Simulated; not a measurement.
Data sheet: Nb3Sn (DFT)

Nb3Sn:
Space group Pm-3n (No. 223); a = 5.3191 Å, b = 5.3191 Å, c = 5.3191 Å, α = 90.00°, β = 90.00°, γ = 90.00°

```
atom  site  symmetry       x       y       z
----  ----  --------  ------  ------  ------
Sn      2a      m-3.  0.0000  0.0000  0.0000
Nb      6c     -4m.2  0.0000  0.5000  0.2500
```

Space group Pm-3n (No. 223), A15 (Cr3Si type); conventional cell a = b = c = 5.319 Å, α = β = γ = 90.00°.

Method: plane-wave PAW PBE. Structure relaxed to zero pressure with the same functional. Other levels are named where they apply.

**Cell and energy**

```json
{
 "volume_per_atom": "18.81 Å³",
 "density": "8.77 g/cm³",
 "Formation energy from the elements (no fitted shifts)": "-0.17 eV/atom"
}
```

**Electronic structure**

```json
{
  "electronic_character": "metallic (no gap)",
  "Density of states at the Fermi level": "2.1 states/eV per atom (mean over ±0.08 eV)",
  "Gap with spin–orbit coupling": "none (metallic)"
}
```

**Mechanics**

```json
{
 "Bulk modulus (Birch–Murnaghan fit)": "162 GPa",
 "Pressure derivative B′": "4.2",
 "Elastic constants (relaxed ions, GPa)": "C11 = 252, C12 = 118, C44 = 28.0",
 "mechanical_stability": "stable (all eigenvalues of C positive)",
 "hill_bulk_and_shear_moduli": "162 and 40.1 GPa",
 "Young's modulus": "111 GPa",
 "Poisson's ratio": "0.39",
 "debye_temperature_from_the_elastic_constants": "271 K"
}
```

**Phonons**

```json
{
  "highest_zone_centre_frequency": "200 cm⁻¹",
  "zone_centre_stability": "no imaginary mode at Γ"
}
```

**Charges**

```json
{
  "bader_charges": "Sn -0.83, Nb +0.28 e"
}
```

Measured values beside these (the calculation is for a static lattice, so differences also hold thermal and zero-point effects unless the basis says static lattice):

| quantity | measured | PBE | basis and source |
|---|---|---|---|
| a (Å) | 5.289 | 5.319 | temperature not stated; as given in arXiv:2406.00817 |
| B₀ (GPa) | 165 | 162 | 0 K or low temperature; 4 K; as given in Z. W. Lu, Barry M. Klein, Physical Review Letters (1997), arXiv:cond-mat/9704251 |
| K_Hill (GPa) | 160 | 162 | room temperature; 300 K; as given in Z. W. Lu, Barry M. Klein, Physical Review Letters (1997), arXiv:cond-mat/9704251 |
| C44 (GPa) | 39.6 | 28.0 | room temperature; 300 K; as given in Z. W. Lu, Barry M. Klein, Physical Review Letters (1997), arXiv:cond-mat/9704251 |
| ΔH_f (eV/atom) | -0.16 | -0.17 | room temperature; 298 K; as given in Amanda Wang, Ryan Kingsbury, Matthew McDermott et al., Scientific Reports (2021), doi:10.1038/s41598-021-94550-5 |

The PBE relaxation kept the symmetry of its start. No spin polarisation was allowed. As this level gives no gap, shear constants depend on the k-mesh and smearing (Fermi–Dirac, 0.1 eV here). As this level gives no gap, phonon frequencies hold no LO–TO term and depend on the k-mesh and smearing (Fermi–Dirac, 0.1 eV here). The references are the lowest solids computed at this level, not always the standard phases. Scalar-relativistic: spin–orbit coupling is off unless named, which matters more the heavier the elements.

Potentials: the later of the program's two PAW sets.
